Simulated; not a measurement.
# BH₄ (doublet): one geometry, many settings at distance H1–H2 along a hydrogen transfer = 1.149 Å

Aim: run BH₄ (doublet) at one geometry under a spread of methods and options, and see what each costs and gives.

Program: an electronic-structure code, Gaussian basis. Level of theory: the settings change from run to run. These are calculated values, not measurements.

5 further runs of the same task are left out: 5 that didn't finish.

## Step 1: The geometry

The geometry derives from fragments relaxed apart (PBE0/def2-TZVP) and kept rigid, so it is no stationary point. A hydrogen atom is moved between rigid fragments.

5 atoms, charge 0, spin multiplicity 2.

Atoms are counted from 1 here; the program's logs count them from 0.

Bond lengths: H2–B3 1.332 Å, B3–H4 1.191 Å, B3–H5 1.191 Å. Angles: H2–B3–H4 115.3°, H2–B3–H5 115.3°, H4–B3–H5 129.4°.

## Step 2: BCCD on UHF/6-31G

File in.yaml:

```yaml
crystal:
  periodic: [false, false, false]
  atoms:
    - {symbol: H, position_ang: [-2.291207, 0.000000, 0.000000]}
    - {symbol: H, position_ang: [-1.142207, 0.000000, 0.000000]}
    - {symbol: B, position_ang: [0.189793, 0.000000, 0.000000]}
    - {symbol: H, position_ang: [0.698866, 0.000000, 1.077008]}
    - {symbol: H, position_ang: [0.698866, 0.000000, -1.077008]}
basis:
  gaussian: {orbitals: 6-31G}
magnetization: {spin_polarized: true, initial_magnetization: 1}
correlation: {method: bccd, electrons: all, diis_vectors: 4}
scf: {lower_state_search: off}
output: {forces: true}
```

Command:

```bash
$ dft run in.yaml --threads 1 --pin off --events-out ev --progress --plain --max-ram 2393MiB
```

Output, shortened:

```text
Functional definition: HF
  name "HF"
  cite "Fock, Z. Phys. 61, 126 (1930) doi:10.1007/BF01340294"
  parent pbe
[...]
254 factors; integrals over basis functions are off by at most 4.9e-4 eV
[...]
mean field -730.50835789 eV, -26.8456869961 hartree, gradient 2.1e-6 eV, S^2 0.767660; 0 other end points of the search recorded, 0 dependent functions left out
reference -730.50835789 eV, -26.8456869961 hartree; 5, 4 occupied and 12, 13 virtual orbitals, 254 factors
second order -1.60757110 eV of doubles, -0.00000000 eV of singles
cycle   1  -1.97233666 eV  change   -3.6e-1 eV  update   4.4e-2
[...]
cycle  11  -2.14259253 eV  change    2.4e-6 eV  update   1.5e-6
[...]
Total energy: -732.65095042 eV, -26.9244258193 hartree
Atom 0 at    -2.291207     0.000000     0.000000 Å, force    -0.756313    -0.000000     0.000000 eV/Å
Atom 1 at    -1.142207     0.000000     0.000000 Å, force     1.289032    -0.000000    -0.000000 eV/Å
Atom 2 at     0.189793     0.000000     0.000000 Å, force    -1.295502     0.000000    -0.000000 eV/Å
Atom 3 at     0.698866     0.000000     1.077008 Å, force     0.381392    -0.000000     0.075677 eV/Å
Atom 4 at     0.698866     0.000000    -1.077008 Å, force     0.381392    -0.000000    -0.075677 eV/Å
Dipole moment:     0.180352     0.000000     0.000000 e Å
Checks for a lower state left out: starts, cluster_reference, orbital_swaps, neighbouring_geometries, increment
```

Wall time 0.6 s (1 thread of Arm Neoverse N1, shared host).

From the report: ⟨S²⟩ of the determinant 0.768 (pure doublet: 0.75); correlation -2.1426 eV; largest double amplitude 0.05.

## Step 3: CCSD on ROHF/6-31G

in.yaml: that of step 2 with these lines changed.

```diff
@@ -10,5 +10,4 @@
   gaussian: {orbitals: 6-31G}
-magnetization: {spin_polarized: true, initial_magnetization: 1}
-correlation: {method: bccd, electrons: all, diis_vectors: 4}
-scf: {lower_state_search: off}
+magnetization: {spin_polarized: false, initial_magnetization: 1}
+correlation: {method: ccsd, electrons: outside_noble_gas}
 output: {forces: true}
```

Launched as before.

Output, shortened:

```text
Functional definition: HF
  name "HF"
  cite "Fock, Z. Phys. 61, 126 (1930) doi:10.1007/BF01340294"
  parent pbe
[...]
254 factors; integrals over basis functions are off by at most 4.9e-4 eV
[...]
mean field -730.38258730 eV, -26.8410650122 hartree, gradient 2.2e-6 eV, S^2 0.750000; 4 other end points of the search recorded, 0 dependent functions left out
[...]
determinant -730.38258730 eV, -26.8410650122 hartree, with singles and doubles -732.61987517 eV, -26.9232838249 hartree
determinant -727.73129785 eV, -26.7436319220 hartree, with singles and doubles -730.59019511 eV, -26.8486944584 hartree
1 core orbitals not correlated: weight in the atoms' cores, before any rotation towards them, 1.000 or more for the frozen orbitals, at most 0.000 for the correlated occupied ones
reference -730.38258730 eV, -26.8410650122 hartree; 4, 3 occupied and 12, 13 virtual orbitals, 254 factors
second order -1.62455624 eV of doubles, -0.06067241 eV of singles
cycle   1  -2.23736194 eV  change   -7.4e-5 eV  update   1.8e-4
[...]
cycle   6  -2.23742996 eV  change   -6.5e-6 eV  update   1.5e-6
[...]
Total energy: -732.62001726 eV, -26.9232890467 hartree
Atom 0 at    -2.291207     0.000000     0.000000 Å, force    -0.760771    -0.000000     0.000000 eV/Å
Atom 1 at    -1.142207     0.000000     0.000000 Å, force     1.294871    -0.000000    -0.000000 eV/Å
Atom 2 at     0.189793     0.000000     0.000000 Å, force    -1.301109     0.000000     0.000000 eV/Å
Atom 3 at     0.698866     0.000000     1.077008 Å, force     0.383504    -0.000000     0.080478 eV/Å
Atom 4 at     0.698866     0.000000    -1.077008 Å, force     0.383504    -0.000000    -0.080478 eV/Å
Dipole moment:     0.180311     0.000000     0.000000 e Å
```

It took 0.54 s on 1 thread of Arm Neoverse N1, shared host.

From the report: correlation -2.2374 eV; T1 0.023; largest double amplitude 0.05.

## Step 4: MRCISD+Q(7,4)/cc-pVDZ

in.yaml: that of step 3 with these lines changed.

```diff
@@ -9,5 +9,4 @@
 basis:
-  gaussian: {orbitals: 6-31G}
+  gaussian: {orbitals: cc-pVDZ}
 magnetization: {spin_polarized: false, initial_magnetization: 1}
-correlation: {method: ccsd, electrons: outside_noble_gas}
-output: {forces: true}
+correlation: {method: fic_mrcisd_q, electrons: outside_noble_gas, active_space: {window: {electrons: 7, orbitals: 4}}}
```

Same command.

Output, shortened:

```text
Functional definition: HF
  name "HF"
  cite "Fock, Z. Phys. 61, 126 (1930) doi:10.1007/BF01340294"
  parent pbe
[...]
303 factors; integrals over basis functions are off by at most 1.4e-3 eV
[...]
mean field -730.80995341 eV, -26.8567704269 hartree, gradient 9.7e-7 eV, S^2 0.750000; 0 other end points of the search recorded, 0 dependent functions left out
reference -730.80995341 eV, -26.8567704269 hartree; 5, 4 occupied and 29, 30 virtual orbitals, 303 factors
state -730.80995341 eV, -26.8567704269 hartree
contracted CI cycle   1: correlation 0.00000000 eV, 0.0000000000 hartree, residual 1.47e1 eV
contracted CI cycle   2: correlation -3.28663293 eV, -0.1207815324 hartree, residual 2.50e0 eV
contracted CI cycle   3: correlation -3.39966644 eV, -0.1249354374 hartree, residual 6.48e-1 eV
contracted CI cycle   4: correlation -3.40719736 eV, -0.1252121935 hartree, residual 1.48e-1 eV
contracted CI cycle   5: correlation -3.40755986 eV, -0.1252255153 hartree, residual 3.55e-2 eV
contracted CI cycle   6: correlation -3.40758120 eV, -0.1252262992 hartree, residual 8.39e-3 eV
contracted CI cycle   7: correlation -3.40758242 eV, -0.1252263443 hartree, residual 2.03e-3 eV
contracted CI cycle   8: correlation -3.40758250 eV, -0.1252263472 hartree, residual 5.63e-4 eV
state -730.80995341 eV, -26.8567704269 hartree; corrected -734.44125411 eV, -26.9902182665 hartree
Total energy: -734.44125411 eV, -26.9902182665 hartree
```

Wall time 0.57 s (1 thread of Arm Neoverse N1, shared host).

From the report: 3 determinants; active occupations 2.00, 2.00, 2.00, 1.00.

## Step 5: CASCI(3,2)/def2-mTZVP

in.yaml: that of step 4 with these lines changed.

```diff
@@ -9,4 +9,4 @@
 basis:
-  gaussian: {orbitals: cc-pVDZ}
+  gaussian: {orbitals: def2-mTZVP}
 magnetization: {spin_polarized: false, initial_magnetization: 1}
-correlation: {method: fic_mrcisd_q, electrons: outside_noble_gas, active_space: {window: {electrons: 7, orbitals: 4}}}
+correlation: {active_space: {window: {electrons: 3, orbitals: 2}, fixed_orbitals: true}}
```

Launched as before.

Output:

```text
Functional definition: HF
  name "HF"
  cite "Fock, Z. Phys. 61, 126 (1930) doi:10.1007/BF01340294"
  parent pbe
  exchange = exact_x
  correlation = 0
321 factors; integrals over basis functions are off by at most 1.1e-3 eV
mean field evaluation 1: about -729.9432 eV, gradient 9.8e0 eV
mean field evaluation 2: about -729.9408 eV, gradient 9.8e0 eV
mean field evaluation 4: about -730.8591 eV, gradient 1.2e0 eV
mean field evaluation 8: about -730.9067 eV, gradient 5.9e-4 eV
mean field -730.90674592 eV, -26.8603274861 hartree, gradient 1.8e-6 eV, S^2 0.750000; 0 other end points of the search recorded, 0 dependent functions left out
reference -730.90674592 eV, -26.8603274861 hartree; 5, 4 occupied and 26, 27 virtual orbitals, 321 factors
state -730.90674592 eV, -26.8603274861 hartree
Total energy: -730.90674592 eV, -26.8603274861 hartree
```

Run time: 0.18 s. Hardware: 1 thread of Arm Neoverse N1, shared host.

From the report: 1 determinant; active occupations 2.00, 1.00. With so small a space the active step adds no correlation: the energy is the mean field's.

## Step 6: CCSD(T) on ROHF/STO-3G

in.yaml: that of step 5 with these lines changed.

```diff
@@ -9,4 +9,5 @@
 basis:
-  gaussian: {orbitals: def2-mTZVP}
+  gaussian: {orbitals: STO-3G}
 magnetization: {spin_polarized: false, initial_magnetization: 1}
-correlation: {active_space: {window: {electrons: 3, orbitals: 2}, fixed_orbitals: true}}
+correlation: {method: ccsd_t, electrons: valence}
+output: {forces: true}
```

Launched as before.

Output, shortened:

```text
Functional definition: HF
  name "HF"
  cite "Fock, Z. Phys. 61, 126 (1930) doi:10.1007/BF01340294"
  parent pbe
[...]
112 factors; integrals over basis functions are off by at most 2.8e-5 eV
[...]
mean field -720.92358365 eV, -26.4934530398 hartree, gradient 1.6e-6 eV, S^2 0.750000; 1 other end points of the search recorded, 0 dependent functions left out
[...]
determinant -720.92358365 eV, -26.4934530398 hartree, with singles and doubles -722.65111797 eV, -26.5569387548 hartree
determinant -717.45890581 eV, -26.3661284773 hartree, with singles and doubles -719.91689132 eV, -26.4564577789 hartree
1 core orbitals not correlated: weight in the atoms' cores, before any rotation towards them, 1.000 or more for the frozen orbitals, at most 0.000 for the correlated occupied ones
reference -720.92358365 eV, -26.4934530398 hartree; 4, 3 occupied and 4, 5 virtual orbitals, 112 factors
second order -1.08521762 eV of doubles, -0.05592325 eV of singles
cycle   1  -1.72781643 eV  change   -2.8e-4 eV  update   9.2e-5
[...]
cycle   5  -1.72805911 eV  change   -4.9e-6 eV  update   1.2e-6
perturbative correction -0.00848616 eV, -0.0003118607 hartree
[...]
Total energy: -722.66012893 eV, -26.5572699014 hartree
Atom 0 at    -2.291207     0.000000     0.000000 Å, force    -0.768687     0.000000    -0.000000 eV/Å
Atom 1 at    -1.142207     0.000000     0.000000 Å, force     1.973849     0.000000     0.000000 eV/Å
Atom 2 at     0.189793     0.000000     0.000000 Å, force    -1.887161     0.000000     0.000000 eV/Å
Atom 3 at     0.698866     0.000000     1.077008 Å, force     0.341000    -0.000000    -0.421456 eV/Å
Atom 4 at     0.698866     0.000000    -1.077008 Å, force     0.341000     0.000000     0.421456 eV/Å
Dipole moment:     0.054496     0.000000     0.000000 e Å
```

It took 0.33 s on 1 thread of Arm Neoverse N1, shared host.

From the report: correlation -1.7365 eV; T1 0.022; largest double amplitude 0.09.

## Step 7: MRCISD+Q(relaxed)(5,6)/6-31G*

in.yaml: that of step 6 with these lines changed.

```diff
@@ -9,5 +9,5 @@
 basis:
-  gaussian: {orbitals: STO-3G}
+  gaussian: {orbitals: "6-31G*"}
 magnetization: {spin_polarized: false, initial_magnetization: 1}
-correlation: {method: ccsd_t, electrons: valence}
-output: {forces: true}
+correlation: {method: fic_mrcisd_q_relaxed, electrons: valence, active_space: {window: {electrons: 5, orbitals: 6}}}
+accuracy: high
```

Launched as before.

Output, shortened:

```text
Functional definition: HF
  name "HF"
  cite "Fock, Z. Phys. 61, 126 (1930) doi:10.1007/BF01340294"
  parent pbe
[...]
480 factors; integrals over basis functions are off by at most 2.8e-9 eV
[...]
mean field -730.71375341 eV, -26.8532351422 hartree, gradient 2.9e-8 eV, S^2 0.750000; 3 other end points of the search recorded, 0 dependent functions left out
reference -730.71375341 eV, -26.8532351422 hartree; 5, 4 occupied and 18, 19 virtual orbitals, 480 factors
state -731.82051180 eV, -26.8939077629 hartree
contracted CI cycle   1: correlation 0.00000000 eV, 0.0000000000 hartree, residual 1.03e1 eV
contracted CI cycle   2: correlation -1.61456468 eV, -0.0593341575 hartree, residual 2.23e0 eV
contracted CI cycle   3: correlation -1.69168647 eV, -0.0621683310 hartree, residual 7.78e-1 eV
contracted CI cycle   4: correlation -1.70218078 eV, -0.0625539897 hartree, residual 3.14e-1 eV
[...]
contracted CI cycle  11: correlation -1.85606879 eV, -0.0682092698 hartree, residual 4.95e-4 eV
contracted CI cycle  12: correlation -1.85606879 eV, -0.0682092700 hartree, residual 1.71e-4 eV
contracted CI cycle  13: correlation -1.85606879 eV, -0.0682092700 hartree, residual 6.78e-5 eV
contracted CI cycle  14: correlation -1.85606879 eV, -0.0682092700 hartree, residual 3.23e-5 eV
contracted CI cycle  15: correlation -1.85606879 eV, -0.0682092700 hartree, residual 1.52e-5 eV
contracted CI cycle  16: correlation -1.85606879 eV, -0.0682092700 hartree, residual 6.37e-6 eV
state -731.65037664 eV, -26.8876554111 hartree; corrected -733.58517179 eV, -26.9587578215 hartree
state -731.65037664 eV, -26.8876554111 hartree; corrected -733.58517179 eV, -26.9587578215 hartree
the orbitals are reached from a further start. From the first start the search ends at -731.82050880 eV, -26.8939076525 hartree
WARN: the results are in doubt because another end's mean lies 0.170 eV lower, and its corrected mean 0.004 eV higher
Total energy: -733.58517179 eV, -26.9587578215 hartree
In doubt: another end's mean lies 0.170 eV lower, and its corrected mean 0.004 eV higher
```

Run time: 3.3 s. Hardware: 1 thread of Arm Neoverse N1, shared host.

From the report: 300 determinants; active occupations 1.98, 1.98, 1.00, 0.02, 0.01, 0.01. The program marks this result as in doubt; its last lines say why.

## Step 8: MRCISD+Q(3,5)/cc-pVDZ

in.yaml: that of step 7 with these lines changed.

```diff
@@ -9,5 +9,5 @@
 basis:
-  gaussian: {orbitals: "6-31G*"}
+  gaussian: {orbitals: cc-pVDZ}
 magnetization: {spin_polarized: false, initial_magnetization: 1}
-correlation: {method: fic_mrcisd_q_relaxed, electrons: valence, active_space: {window: {electrons: 5, orbitals: 6}}}
+correlation: {method: fic_mrcisd_q, electrons: valence, active_space: {window: {electrons: 3, orbitals: 5}, states: [{multiplicity: 2, weights: [1, 1]}]}}
 accuracy: high
```

Same command.

Output, shortened:

```text
Functional definition: HF
  name "HF"
  cite "Fock, Z. Phys. 61, 126 (1930) doi:10.1007/BF01340294"
  parent pbe
[...]
707 factors; integrals over basis functions are off by at most 3.2e-9 eV
[...]
mean field -730.80995619 eV, -26.8567705291 hartree, gradient 2.4e-8 eV, S^2 0.750000; 0 other end points of the search recorded, 0 dependent functions left out
reference -730.80995619 eV, -26.8567705291 hartree; 5, 4 occupied and 29, 30 virtual orbitals, 707 factors
state -731.38704714 eV, -26.8779782304 hartree
state -729.30793390 eV, -26.8015722282 hartree
contracted CI cycle   1: correlation 0.00000000 eV, 0.0000000000 hartree, residual 1.36e1 eV
contracted CI cycle   2: correlation -2.82154564 eV, -0.1036898896 hartree, residual 2.28e0 eV
contracted CI cycle   3: correlation -2.90365979 eV, -0.1067075290 hartree, residual 5.69e-1 eV
contracted CI cycle   4: correlation -2.90873792 eV, -0.1068941468 hartree, residual 1.63e-1 eV
[...]
contracted CI cycle  11: correlation -3.57254713 eV, -0.1312886854 hartree, residual 5.55e-4 eV
contracted CI cycle  12: correlation -3.57254713 eV, -0.1312886856 hartree, residual 2.04e-4 eV
contracted CI cycle  13: correlation -3.57254713 eV, -0.1312886856 hartree, residual 7.31e-5 eV
contracted CI cycle  14: correlation -3.57254713 eV, -0.1312886856 hartree, residual 2.40e-5 eV
contracted CI cycle  15: correlation -3.57254713 eV, -0.1312886856 hartree, residual 7.59e-6 eV
contracted CI cycle  16: correlation -3.57254713 eV, -0.1312886856 hartree, residual 2.54e-6 eV
state -728.60852548 eV, -26.7758694430 hartree; corrected -732.52177633 eV, -26.9196787591 hartree
state -730.82727243 eV, -26.8574068894 hartree; corrected -734.52264452 eV, -26.9932093089 hartree
state -728.60852548 eV, -26.7758694430 hartree; corrected -732.52177633 eV, -26.9196787591 hartree
WARN: the results are in doubt because another end's mean lies 0.630 eV lower, and its corrected mean 0.047 eV higher
Total energy: -733.52221043 eV, -26.9564440340 hartree
In doubt: another end's mean lies 0.630 eV lower, and its corrected mean 0.047 eV higher
```

It took 4.7 s on 1 thread of Arm Neoverse N1, shared host.

From the report: 28 determinants; active occupations (of the averaged states) 1.97, 0.51, 0.50, 0.02, 0.01. The program marks this result as in doubt; its last lines say why.

## Step 9: BCCD(T) on UHF/def2-SVPD

File in.yaml:

```yaml
crystal:
  periodic: [false, false, false]
  atoms:
    - {symbol: H, position_ang: [-2.291207, 0.000000, 0.000000]}
    - {symbol: H, position_ang: [-1.142207, 0.000000, 0.000000]}
    - {symbol: B, position_ang: [0.189793, 0.000000, 0.000000]}
    - {symbol: H, position_ang: [0.698866, 0.000000, 1.077008]}
    - {symbol: H, position_ang: [0.698866, 0.000000, -1.077008]}
basis:
  gaussian: {orbitals: def2-SVPD}
magnetization: {spin_polarized: true, initial_magnetization: 1}
correlation: {method: bccd_t, electrons: outside_noble_gas, diis_vectors: 2}
output: {forces: true}
```

Same command.

Output, shortened:

```text
Functional definition: HF
  name "HF"
  cite "Fock, Z. Phys. 61, 126 (1930) doi:10.1007/BF01340294"
  parent pbe
[...]
517 factors; integrals over basis functions are off by at most 1.2e-3 eV
[...]
mean field -730.39782944 eV, -26.8416251506 hartree, gradient 2.9e-6 eV, S^2 0.768378; 0 other end points of the search recorded, 0 dependent functions left out
1 core orbitals not correlated: weight in the atoms' cores, before any rotation towards them, 1.000 or more for the frozen orbitals, at most 0.000 for the correlated occupied ones
reference -730.39782944 eV, -26.8416251506 hartree; 4, 3 occupied and 47, 48 virtual orbitals, 517 factors
second order -2.81336104 eV of doubles, -0.00000000 eV of singles
cycle   1  -3.35148804 eV  change   -5.4e-1 eV  update   5.1e-2
[...]
cycle  15  -3.55496917 eV  change   -3.3e-7 eV  update   1.2e-6
perturbative correction -0.06582947 eV, -0.0024191883 hartree
[...]
Total energy: -734.01862809 eV, -26.9746870465 hartree
Atom 0 at    -2.291207     0.000000     0.000000 Å, force    -0.495931    -0.000000     0.000000 eV/Å
Atom 1 at    -1.142207     0.000000     0.000000 Å, force     1.091837     0.000000    -0.000000 eV/Å
Atom 2 at     0.189793     0.000000     0.000000 Å, force    -1.305279    -0.000000     0.000000 eV/Å
Atom 3 at     0.698866     0.000000     1.077008 Å, force     0.354687    -0.000000     0.092806 eV/Å
Atom 4 at     0.698866     0.000000    -1.077008 Å, force     0.354687     0.000000    -0.092806 eV/Å
Dipole moment:     0.204756     0.000000    -0.000000 e Å
```

Wall time 8.5 s (1 thread of Arm Neoverse N1, shared host); peak memory 0.28 GiB.

From the report: ⟨S²⟩ of the determinant 0.768 (pure doublet: 0.75); correlation -3.6208 eV; largest double amplitude 0.04.

## Step 10: All runs side by side

Where basis and cores are those of an earlier FCI/6-31G run (-732.6590 eV), and the state is the same kind, the miss against it is given. † marks a result that the program doubts.

```tsv
level	correlated	functions	energy (eV)	from FCI (meV)	time
BCCD on UHF/6-31G	all	17	-732.6510		0.6 s
CCSD on ROHF/6-31G	outside noble gas	17	-732.6200	39.0	0.54 s
MRCISD+Q(7,4)/cc-pVDZ	outside noble gas	34	-734.4413		0.57 s
CASCI(3,2)/def2-mTZVP		31	-730.9067		0.18 s
CCSD(T) on ROHF/STO-3G	valence	9	-722.6601		0.33 s
MRCISD+Q(relaxed)(5,6)/6-31G* †	valence	23	-733.5852		3.3 s
MRCISD+Q(3,5)/cc-pVDZ (mean of several states) †	valence	34	-733.5222		4.7 s
BCCD(T) on UHF/def2-SVPD	outside noble gas	52	-734.0186		8.5 s
```

## Step 11: What came out

| quantity | value |
| --- | --- |
| runs | 8 |
| quickest | CASCI(3,2)/def2-mTZVP, 0.18 s |
| slowest | BCCD(T) on UHF/def2-SVPD, 8.5 s |

**Reading.** Total energies in different bases, with other cores or another treatment of relativity can't be set against each other. BCCD(T) on UHF/def2-SVPD took 47 times as long as CASCI(3,2)/def2-mTZVP; the jobs differ in more than the method.
